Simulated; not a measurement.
**Al2F+ (triplet): one geometry, many settings**

What do other methods and options give for Al2F+ (triplet) at this geometry, and how long do they take?

The runs use an electronic-structure code, Gaussian basis; the settings change from run to run.

32 further runs of the same task are left out: 11 for a known fault of the program, 9 that didn't finish, 12 set aside as unsound or not needed.

### Step 1. The system

The geometry is a PBE0/def2-TZVP stationary point (not a proven minimum) of the parent state, kept for this charge and spin.

3 atoms, charge 1, spin multiplicity 3.

Atoms are counted from 1 here; the program's logs count them from 0.

Bond lengths: Al1–Al2 2.338 Å, Al2–F3 1.647 Å. Angles: Al1–Al2–F3 180.0°.

### Step 2. MRCISD+Q(6,4)/6-31G

Contents of in.yaml:

```yaml
crystal:
  periodic: [false, false, false]
  atoms:
    - {symbol: Al, position_ang: [0.000000, 0.000000, 2.107800]}
    - {symbol: Al, position_ang: [0.000000, 0.000000, -0.230400]}
    - {symbol: F, position_ang: [0.000000, 0.000000, -1.877400]}
basis:
  gaussian: {orbitals: 6-31G}
total_charge: 1
magnetization: {spin_polarized: false, initial_magnetization: 2}
correlation: {method: fic_mrcisd_q, electrons: outside_noble_gas, active_space: {window: {electrons: 6, orbitals: 4}}}
scf: {lower_state_search: off}
```

The run is started by

```
dft run in.yaml --threads 1 --pin off --events-out ev --progress --plain --max-ram 2393MiB
```

Log:

```text
Functional definition: HF
  name "HF"
  cite "Fock, Z. Phys. 61, 126 (1930) doi:10.1007/BF01340294"
  parent pbe
  exchange = exact_x
  correlation = 0
these checks for a lower state are left out or cut short: stability, starts, cluster_reference, orbital_swaps, neighbouring_geometries, increment
354 factors; integrals over basis functions are off by at most 1.3e-4 eV
mean field evaluation 1: about -15853.0751 eV, gradient 6.4e1 eV
mean field evaluation 2: about -15853.2048 eV, gradient 6.4e1 eV
mean field evaluation 4: about -15861.1731 eV, gradient 2.2e1 eV
mean field evaluation 8: about -15862.8113 eV, gradient 8.3e-1 eV
mean field evaluation 16: about -15862.8418 eV, gradient 2.1e-5 eV
mean field -15862.84177505 eV, -582.9486830127 hartree, gradient 7.3e-7 eV, S^2 2.000000; 0 other end points of the search recorded, 0 dependent functions left out
reference -15862.84177505 eV, -582.9486830127 hartree; 18, 16 occupied and 17, 19 virtual orbitals, 354 factors
state -15862.84202040 eV, -582.9486920291 hartree
contracted CI cycle   1: correlation 0.00000000 eV, 0.0000000000 hartree, residual 2.12e1 eV
contracted CI cycle   2: correlation -4.09419892 eV, -0.1504590350 hartree, residual 3.45e0 eV
contracted CI cycle   3: correlation -4.30212218 eV, -0.1581000740 hartree, residual 1.44e0 eV
contracted CI cycle   4: correlation -4.33388292 eV, -0.1592672597 hartree, residual 3.70e-1 eV
contracted CI cycle   5: correlation -4.33665212 eV, -0.1593690258 hartree, residual 1.22e-1 eV
contracted CI cycle   6: correlation -4.33688961 eV, -0.1593777534 hartree, residual 4.00e-2 eV
contracted CI cycle   7: correlation -4.33691754 eV, -0.1593787798 hartree, residual 1.38e-2 eV
contracted CI cycle   8: correlation -4.33692061 eV, -0.1593788926 hartree, residual 4.81e-3 eV
contracted CI cycle   9: correlation -4.33692096 eV, -0.1593789057 hartree, residual 2.11e-3 eV
contracted CI cycle  10: correlation -4.33692103 eV, -0.1593789082 hartree, residual 7.51e-4 eV
state -15862.84202040 eV, -582.9486920291 hartree; corrected -15867.48973090 eV, -583.1194922396 hartree
WARN: 2 active orbitals are nearly empty or full. The corrections depend on them more than the energy does, and are more stable in an active space without them
Total energy: -15867.48973090 eV, -583.1194922396 hartree
Checks for a lower state left out: stability, starts, cluster_reference, orbital_swaps, neighbouring_geometries, increment
```

Wall time 4.2 s (1 thread of Intel Xeon at 2.50GHz, shared host).

From the report: 8 determinants; active occupations 2.00, 2.00, 1.00, 1.00. The report marks this result as in doubt.

### Step 3. NEVPT2(12,7)/cc-pVDZ

Contents of in.yaml:

```yaml
crystal:
  periodic: [false, false, false]
  atoms:
    - {symbol: Al, position_ang: [0.000000, 0.000000, 2.107800]}
    - {symbol: Al, position_ang: [0.000000, 0.000000, -0.230400]}
    - {symbol: F, position_ang: [0.000000, 0.000000, -1.877400]}
basis:
  gaussian: {orbitals: cc-pVDZ}
total_charge: 1
magnetization: {spin_polarized: false, initial_magnetization: 2}
hamiltonian: {pseudopotentials: {relativity: scalar}}
correlation: {method: sc_nevpt2, electrons: outside_noble_gas, active_space: {window: {electrons: 12, orbitals: 7}, states: [{multiplicity: 3, weights: [1, 1, 0.5]}]}}
```

Launched as before.

Log:

```text
Functional definition: HF
  name "HF"
  cite "Fock, Z. Phys. 61, 126 (1930) doi:10.1007/BF01340294"
  parent pbe
  exchange = exact_x
  correlation = 0
886 factors; integrals over basis functions are off by at most 1.2e-7 eV
mean field evaluation 1: about -15878.9438 eV, gradient 6.4e1 eV
mean field evaluation 2: about -15879.0037 eV, gradient 6.4e1 eV
mean field evaluation 4: about -15888.1584 eV, gradient 1.0e1 eV
mean field evaluation 8: about -15888.7074 eV, gradient 8.3e-1 eV
mean field evaluation 16: about -15888.7489 eV, gradient 7.3e-5 eV
mean field evaluation 32: about -15881.7069 eV, gradient 1.8e1 eV
mean field evaluation 64: about -15882.6450 eV, gradient 1.0e1 eV
mean field -15888.74886415 eV, -583.9007509767 hartree, gradient 2.4e-6 eV, S^2 2.000000; 2 other end points of the search recorded, 0 dependent functions left out
reference -15888.74886415 eV, -583.9007509767 hartree; 18, 16 occupied and 32, 34 virtual orbitals, 886 factors
state -15888.52724928 eV, -583.8926067805 hartree
state -15883.15317911 eV, -583.6951133445 hartree
state -15881.71453503 eV, -583.6422441496 hartree
state -15888.52724928 eV, -583.8926067805 hartree; corrected -15894.53629338 eV, -584.1134350779 hartree
state -15883.15317911 eV, -583.6951133445 hartree; corrected -15889.42117999 eV, -583.9254581280 hartree
state -15881.71453503 eV, -583.6422441496 hartree; corrected -15887.80987998 eV, -583.8662439448 hartree
Total energy: -15891.14496534 eV, -583.9888060713 hartree
Relativity: scalar
```

Wall time 11 s (1 thread of Intel Xeon at 2.50GHz, shared host).

From the report: 16 determinants; active occupations (of the averaged states) 2.00, 2.00, 2.00, 2.00, 1.40, 1.40, 1.20.

### Step 4. CCSD/STO-3G

Contents of in.yaml:

```yaml
crystal:
  periodic: [false, false, false]
  atoms:
    - {symbol: Al, position_ang: [0.000000, 0.000000, 2.107800]}
    - {symbol: Al, position_ang: [0.000000, 0.000000, -0.230400]}
    - {symbol: F, position_ang: [0.000000, 0.000000, -1.877400]}
basis:
  gaussian: {orbitals: STO-3G}
total_charge: 1
magnetization: {spin_polarized: true, initial_magnetization: 2}
hamiltonian: {xc: {name: r2SCAN}}
correlation: {method: ccsd, electrons: valence, diis_vectors: 2}
```

The command is unchanged.

Log:

```text
Functional definition: r2SCAN
  name "r2SCAN"
  cite "Furness, Kaplan, Ning, Perdew & Sun, J. Phys. Chem. Lett. 11, 8208 (2020) doi:10.1021/acs.jpclett.0c02405"
  cite "Furness, Kaplan, Ning, Perdew & Sun, J. Phys. Chem. Lett. 11, 9248 (2020) doi:10.1021/acs.jpclett.0c03077"
  parent r2scan
  parameter k0 = 0.174
  parameter k1 = 0.065
  parameter a1 = 4.9479
  exchange = r2scan_x(k0 = k0, k1 = k1, a1 = a1)
  correlation = r2scan_c
254 factors; integrals over basis functions are off by at most 1.5e-4 eV
mean field evaluation 1: about -15693.4041 eV, gradient 2.5e1 eV
mean field evaluation 2: about -15693.3894 eV, gradient 2.5e1 eV
mean field evaluation 4: about -15655.8834 eV, gradient 8.5e1 eV
mean field evaluation 8: about -15702.6802 eV, gradient 2.9e-2 eV
mean field evaluation 16: about -15702.6766 eV, gradient 3.5e-2 eV
mean field evaluation 32: about -15563.9046 eV, gradient 4.8e1 eV
mean field -15702.67552538 eV, -577.0626819021 hartree, gradient 1.9e-6 eV, S^2 2.005078; 1 other end points of the search recorded, 0 dependent functions left out
11 core orbitals not correlated: weight in the atoms' cores, before any rotation towards them, 0.999 or more for the frozen orbitals, at most 0.000 for the correlated occupied ones
reference -15668.91614346 eV, -575.8220474994 hartree; 7, 5 occupied and 5, 7 virtual orbitals, 254 factors
second order -2.31660705 eV of doubles, -0.62214800 eV of singles
cycle   1  -2.19355568 eV  change    6.5e-1 eV  update   1.8e-1
cycle   2  -2.65907678 eV  change   -4.7e-1 eV  update   9.3e-2
cycle   3  -2.70132504 eV  change   -4.2e-2 eV  update   2.0e-2
cycle   4  -2.71553473 eV  change   -1.4e-2 eV  update   6.5e-3
cycle   5  -2.72167212 eV  change   -6.1e-3 eV  update   3.5e-3
cycle   6  -2.72013829 eV  change    1.5e-3 eV  update   2.2e-3
cycle   7  -2.72495947 eV  change   -4.8e-3 eV  update   1.4e-3
cycle   8  -2.72302017 eV  change    1.9e-3 eV  update   7.6e-4
cycle   9  -2.72333464 eV  change   -3.1e-4 eV  update   4.4e-4
cycle  10  -2.72361583 eV  change   -2.8e-4 eV  update   2.2e-4
cycle  11  -2.72315246 eV  change    4.6e-4 eV  update   1.2e-4
cycle  12  -2.72334181 eV  change   -1.9e-4 eV  update   6.4e-5
cycle  13  -2.72325794 eV  change    8.4e-5 eV  update   3.7e-5
cycle  14  -2.72324300 eV  change    1.5e-5 eV  update   1.9e-5
cycle  15  -2.72326336 eV  change   -2.0e-5 eV  update   1.2e-5
cycle  16  -2.72323758 eV  change    2.6e-5 eV  update   7.1e-6
cycle  17  -2.72324864 eV  change   -1.1e-5 eV  update   4.3e-6
Total energy: -15671.63939210 eV, -575.9221250408 hartree
```

It took 8 s on 1 thread of Intel Xeon at 2.50GHz, shared host.

From the report: ⟨S²⟩ of the determinant 2.005 (pure triplet: 2.00); correlation -2.7232 eV; T1 0.024; largest double amplitude 0.14. The orbitals are Kohn-Sham ones, so correlation energy and T1 don't compare with those on Hartree-Fock orbitals.

### Step 5. CCSD(T) on ROHF/cc-pVDZ

Contents of in.yaml:

```yaml
crystal:
  periodic: [false, false, false]
  atoms:
    - {symbol: Al, position_ang: [0.000000, 0.000000, 2.107800]}
    - {symbol: Al, position_ang: [0.000000, 0.000000, -0.230400]}
    - {symbol: F, position_ang: [0.000000, 0.000000, -1.877400]}
basis:
  gaussian: {orbitals: cc-pVDZ}
total_charge: 1
magnetization: {spin_polarized: false, initial_magnetization: 2}
correlation: {method: ccsd_t, electrons: outside_noble_gas}
scf: {lower_state_search: off}
output: {forces: true}
```

Launched as before.

Log:

```text
Functional definition: HF
  name "HF"
  cite "Fock, Z. Phys. 61, 126 (1930) doi:10.1007/BF01340294"
  parent pbe
  exchange = exact_x
  correlation = 0
these checks for a lower state are left out or cut short: starts, cluster_reference, orbital_swaps, neighbouring_geometries, increment
491 factors; integrals over basis functions are off by at most 9.2e-4 eV
mean field evaluation 1: about -15855.2743 eV, gradient 6.4e1 eV
mean field evaluation 2: about -15855.3391 eV, gradient 6.4e1 eV
mean field evaluation 4: about -15864.4827 eV, gradient 9.8e0 eV
mean field evaluation 8: about -15865.0275 eV, gradient 8.3e-1 eV
mean field evaluation 16: about -15865.0685 eV, gradient 7.4e-5 eV
mean field -15865.06853459 eV, -583.0305149166 hartree, gradient 2.5e-6 eV, S^2 2.000000; 0 other end points of the search recorded, 0 dependent functions left out
11 core orbitals not correlated: weight in the atoms' cores, before any rotation towards them, 1.000 or more for the frozen orbitals, at most 0.000 for the correlated occupied ones
reference -15865.06853459 eV, -583.0305149166 hartree; 7, 5 occupied and 32, 34 virtual orbitals, 491 factors
second order -6.85743483 eV of doubles, -0.03552531 eV of singles
cycle   1  -6.99873400 eV  change   -1.1e-1 eV  update   9.4e-2
cycle   2  -7.23456492 eV  change   -2.4e-1 eV  update   3.7e-2
cycle   3  -7.32796959 eV  change   -9.3e-2 eV  update   2.5e-2
cycle   4  -7.33035586 eV  change   -2.4e-3 eV  update   9.7e-3
cycle   5  -7.33178779 eV  change   -1.4e-3 eV  update   5.1e-3
cycle   6  -7.33484546 eV  change   -3.1e-3 eV  update   2.2e-3
cycle   7  -7.33477908 eV  change    6.6e-5 eV  update   9.1e-4
cycle   8  -7.33451543 eV  change    2.6e-4 eV  update   3.5e-4
cycle   9  -7.33465700 eV  change   -1.4e-4 eV  update   1.4e-4
cycle  10  -7.33471297 eV  change   -5.6e-5 eV  update   5.8e-5
cycle  11  -7.33470076 eV  change    1.2e-5 eV  update   2.6e-5
cycle  12  -7.33470357 eV  change   -2.8e-6 eV  update   1.1e-5
cycle  13  -7.33470229 eV  change    1.3e-6 eV  update   4.0e-6
cycle  14  -7.33470206 eV  change    2.3e-7 eV  update   1.7e-6
cycle  15  -7.33470293 eV  change   -8.8e-7 eV  update   8.4e-7
perturbative correction -0.16551310 eV, -0.0060824941 hartree
the calculation of the forces begins
Total energy: -15872.56875062 eV, -583.3061427717 hartree
Atom 0 at     0.000000     0.000000     2.107800 Å, force    -0.000000     0.000000     1.890134 eV/Å
Atom 1 at     0.000000     0.000000    -0.230400 Å, force    -0.000000    -0.000000    -1.118111 eV/Å
Atom 2 at     0.000000     0.000000    -1.877400 Å, force    -0.000000     0.000000    -0.772022 eV/Å
Dipole moment:     0.000000    -0.000000     1.163006 e Å
Checks for a lower state left out: starts, cluster_reference, orbital_swaps, neighbouring_geometries, increment
```

Wall time 10 s (1 thread of Intel Xeon at 2.50GHz, shared host).

From the report: correlation -7.5002 eV; T1 0.029; largest double amplitude 0.08.

### Step 6. MP2 on ROHF/cc-pVDZ

Edit in.yaml of step 5 so:

```diff
@@ -10,4 +10,4 @@
 magnetization: {spin_polarized: false, initial_magnetization: 2}
-correlation: {method: ccsd_t, electrons: outside_noble_gas}
-scf: {lower_state_search: off}
+correlation: {method: mp2, electrons: outside_noble_gas}
+scf: {lower_state_search: full}
 output: {forces: true}
```

Launched as before.

Log:

```text
Functional definition: HF
  name "HF"
  cite "Fock, Z. Phys. 61, 126 (1930) doi:10.1007/BF01340294"
  parent pbe
  exchange = exact_x
  correlation = 0
491 factors; integrals over basis functions are off by at most 9.2e-4 eV
mean field evaluation 1: about -15855.2743 eV, gradient 6.4e1 eV
mean field evaluation 2: about -15855.3391 eV, gradient 6.4e1 eV
mean field evaluation 4: about -15864.4827 eV, gradient 9.8e0 eV
mean field evaluation 8: about -15865.0275 eV, gradient 8.3e-1 eV
mean field evaluation 16: about -15865.0685 eV, gradient 7.4e-5 eV
mean field evaluation 32: about -15857.9844 eV, gradient 1.8e1 eV
mean field evaluation 64: about -15858.9224 eV, gradient 1.0e1 eV
mean field evaluation 96: about -15794.5470 eV, gradient 2.4e2 eV
mean field evaluation 128: about -15864.9064 eV, gradient 2.6e0 eV
mean field evaluation 160: about -15857.4311 eV, gradient 4.5e1 eV
mean field evaluation 192: about -15813.2926 eV, gradient 1.3e2 eV
mean field evaluation 224: about -15865.0685 eV, gradient 2.5e-6 eV
mean field -15865.06853459 eV, -583.0305149166 hartree, gradient 2.5e-6 eV, S^2 2.000000; 8 other end points of the search recorded, 0 dependent functions left out
mean field evaluation 256: about -15855.9036 eV, gradient 1.8e1 eV
mean field evaluation 288: about -15858.4142 eV, gradient 7.7e0 eV
11 core orbitals not correlated: weight in the atoms' cores, before any rotation towards them, 1.000 or more for the frozen orbitals, at most 0.000 for the correlated occupied ones
reference -15865.06853459 eV, -583.0305149166 hartree; 7, 5 occupied and 32, 34 virtual orbitals, 491 factors
second order -6.85743483 eV of doubles, -0.03552531 eV of singles
the calculation of the forces begins
Total energy: -15871.96149473 eV, -583.2838265296 hartree
Atom 0 at     0.000000     0.000000     2.107800 Å, force     0.000000    -0.000000     1.728902 eV/Å
Atom 1 at     0.000000     0.000000    -0.230400 Å, force    -0.000000     0.000000    -0.977306 eV/Å
Atom 2 at     0.000000     0.000000    -1.877400 Å, force     0.000000    -0.000000    -0.751596 eV/Å
Dipole moment:    -0.000000     0.000000     1.161038 e Å
```

It took 15 s on 1 thread of Intel Xeon at 2.50GHz, shared host.

### Step 7. NEVPT2(2,5)/STO-3G

Contents of in.yaml:

```yaml
crystal:
  periodic: [false, false, false]
  atoms:
    - {symbol: Al, position_ang: [0.000000, 0.000000, 2.107800]}
    - {symbol: Al, position_ang: [0.000000, 0.000000, -0.230400]}
    - {symbol: F, position_ang: [0.000000, 0.000000, -1.877400]}
basis:
  gaussian: {orbitals: STO-3G, fitting: {mean_field: def2-universal-jkfit}}
total_charge: 1
magnetization: {spin_polarized: false, initial_magnetization: 2}
correlation: {method: sc_nevpt2, electrons: valence, active_space: {window: {electrons: 2, orbitals: 5}, states: [{multiplicity: 3, weights: [1, 0.5, 1]}]}}
output: {forces: true}
```

Launched as before.

Log:

```text
Functional definition: HF
  name "HF"
  cite "Fock, Z. Phys. 61, 126 (1930) doi:10.1007/BF01340294"
  parent pbe
  exchange = exact_x
  correlation = 0
333 factors; integrals over basis functions are off by at most 7.0e-3 eV
mean field evaluation 1: about -15662.3265 eV, gradient 2.7e1 eV
mean field evaluation 2: about -15650.0132 eV, gradient 5.8e1 eV
mean field evaluation 4: about -15669.2238 eV, gradient 5.0e0 eV
mean field evaluation 8: about -15669.7905 eV, gradient 8.2e-2 eV
mean field evaluation 16: about -15665.9660 eV, gradient 4.3e0 eV
mean field evaluation 32: about -15666.2128 eV, gradient 9.0e-1 eV
mean field evaluation 64: about -15665.8892 eV, gradient 5.7e0 eV
mean field -15669.79071498 eV, -575.8541874100 hartree, gradient 2.9e-6 eV, S^2 2.000000; 9 other end points of the search recorded, 0 dependent functions left out
reference -15669.79071498 eV, -575.8541874100 hartree; 18, 16 occupied and 5, 7 virtual orbitals, 333 factors
state -15669.78546856 eV, -575.8539946075 hartree
state -15669.68689295 eV, -575.8503720208 hartree
state -15666.36147069 eV, -575.7281650067 hartree
state -15669.78546856 eV, -575.8539946075 hartree; corrected -15671.39001630 eV, -575.9129606494 hartree
state -15669.68689295 eV, -575.8503720208 hartree; corrected -15671.39815671 eV, -575.9132598037 hartree
state -15666.36147069 eV, -575.7281650067 hartree; corrected -15667.91854096 eV, -575.7853862837 hartree
the calculation of the forces begins
Total energy: -15670.00305425 eV, -575.8619907340 hartree
Atom 0 at     0.000000     0.000000     2.107800 Å, force    -0.000000    -0.000000     1.418046 eV/Å
Atom 1 at     0.000000     0.000000    -0.230400 Å, force     0.000000     0.000000    -2.590754 eV/Å
Atom 2 at     0.000000     0.000000    -1.877400 Å, force    -0.000000    -0.000000     1.172708 eV/Å
Dipole moment:     0.000000    -0.000000     1.076480 e Å
```

It took 9.5 s on 1 thread of Intel Xeon at 2.50GHz, shared host.

From the report: 8 determinants; active occupations (of the averaged states) 1.00, 0.40, 0.40, 0.20, 0.00.

### Step 8. CCSD on ROHF/cc-pVDZ

Contents of in.yaml:

```yaml
crystal:
  periodic: [false, false, false]
  atoms:
    - {symbol: Al, position_ang: [0.000000, 0.000000, 2.107800]}
    - {symbol: Al, position_ang: [0.000000, 0.000000, -0.230400]}
    - {symbol: F, position_ang: [0.000000, 0.000000, -1.877400]}
basis:
  gaussian: {orbitals: cc-pVDZ}
total_charge: 1
magnetization: {spin_polarized: false, initial_magnetization: 2}
correlation: {method: ccsd, electrons: valence}
accuracy: high
```

Same command.

Log:

```text
Functional definition: HF
  name "HF"
  cite "Fock, Z. Phys. 61, 126 (1930) doi:10.1007/BF01340294"
  parent pbe
  exchange = exact_x
  correlation = 0
959 factors; integrals over basis functions are off by at most 3.3e-9 eV
mean field evaluation 1: about -15855.2630 eV, gradient 6.4e1 eV
mean field evaluation 2: about -15855.3264 eV, gradient 6.4e1 eV
mean field evaluation 4: about -15864.4830 eV, gradient 9.8e0 eV
mean field evaluation 8: about -15865.0277 eV, gradient 8.3e-1 eV
mean field evaluation 16: about -15865.0687 eV, gradient 6.2e-5 eV
mean field evaluation 32: about -15864.7497 eV, gradient 3.8e0 eV
mean field evaluation 64: about -15858.9361 eV, gradient 1.0e0 eV
mean field evaluation 96: about -15861.6219 eV, gradient 8.1e0 eV
mean field evaluation 128: about -15858.8422 eV, gradient 5.4e-1 eV
mean field evaluation 160: about -15862.1350 eV, gradient 3.5e-3 eV
mean field evaluation 192: about -15858.9575 eV, gradient 3.3e-1 eV
mean field evaluation 224: about -15858.8694 eV, gradient 2.5e-2 eV
mean field evaluation 256: about -15862.1349 eV, gradient 2.3e-2 eV
mean field evaluation 288: about -15857.0464 eV, gradient 7.8e-3 eV
mean field evaluation 320: about -15856.6774 eV, gradient 3.2e-1 eV
mean field evaluation 352: about -15856.9007 eV, gradient 8.1e-1 eV
mean field evaluation 384: about -15864.4842 eV, gradient 9.8e0 eV
mean field evaluation 416: about -15855.3514 eV, gradient 4.8e0 eV
mean field evaluation 448: about -15855.3031 eV, gradient 1.5e0 eV
mean field evaluation 480: about -15862.4835 eV, gradient 9.2e-1 eV
mean field -15865.06868538 eV, -583.0305204579 hartree, gradient 2.5e-8 eV, S^2 2.000000; 4 other end points of the search recorded, 0 dependent functions left out
mean field evaluation 512: about -15855.4701 eV, gradient 4.6e1 eV
mean field evaluation 544: about -15855.7647 eV, gradient 1.5e1 eV
determinant -15865.06868538 eV, -583.0305204579 hartree, with singles and doubles -15872.40048674 eV, -583.2999591882 hartree
determinant -15862.54420310 eV, -582.9377474455 hartree, with singles and doubles -15870.15499418 eV, -583.2174388586 hartree
determinant -15862.13495555 eV, -582.9227078753 hartree, with singles and doubles -15869.52043395 eV, -583.1941192004 hartree
11 core orbitals not correlated: weight in the atoms' cores, before any rotation towards them, 1.000 or more for the frozen orbitals, at most 0.000 for the correlated occupied ones
reference -15865.06868538 eV, -583.0305204579 hartree; 7, 5 occupied and 32, 34 virtual orbitals, 959 factors
second order -6.85745844 eV of doubles, -0.03552553 eV of singles
cycle   1  -7.33398066 eV  change   -2.2e-3 eV  update   2.2e-3
cycle   2  -7.33343541 eV  change    5.5e-4 eV  update   1.5e-3
cycle   3  -7.33374700 eV  change   -3.1e-4 eV  update   1.0e-3
cycle   4  -7.33424556 eV  change   -5.0e-4 eV  update   2.9e-4
cycle   5  -7.33457577 eV  change   -3.3e-4 eV  update   1.2e-4
cycle   6  -7.33470770 eV  change   -1.3e-4 eV  update   3.7e-5
cycle   7  -7.33472398 eV  change   -1.6e-5 eV  update   1.3e-5
cycle   8  -7.33472164 eV  change    2.3e-6 eV  update   4.5e-6
cycle   9  -7.33471737 eV  change    4.3e-6 eV  update   1.7e-6
cycle  10  -7.33471649 eV  change    8.8e-7 eV  update   7.6e-7
cycle  11  -7.33471697 eV  change   -4.8e-7 eV  update   3.7e-7
cycle  12  -7.33471710 eV  change   -1.3e-7 eV  update   1.5e-7
cycle  13  -7.33471708 eV  change    2.0e-8 eV  update   6.4e-8
cycle  14  -7.33471708 eV  change    5.8e-9 eV  update   3.5e-8
cycle  15  -7.33471653 eV  change    5.5e-7 eV  update   8.7e-8
cycle  16  -7.33471654 eV  change   -1.4e-8 eV  update   3.4e-8
cycle  17  -7.33471651 eV  change    2.9e-8 eV  update   1.5e-8
cycle  18  -7.33471651 eV  change   7.8e-10 eV  update   8.1e-9
cycle  19  -7.33471652 eV  change   -6.8e-9 eV  update   4.2e-9
cycle  20  -7.33471652 eV  change   -4.0e-9 eV  update   1.9e-9
cycle  21  -7.33471652 eV  change   -1.0e-9 eV  update  7.6e-10
Total energy: -15872.40340190 eV, -583.3000663185 hartree
```

It took 29 s on 1 thread of Intel Xeon at 2.50GHz, shared host.

From the report: correlation -7.3347 eV; T1 0.029; largest double amplitude 0.08.

(Continued in part 2 of 2.)
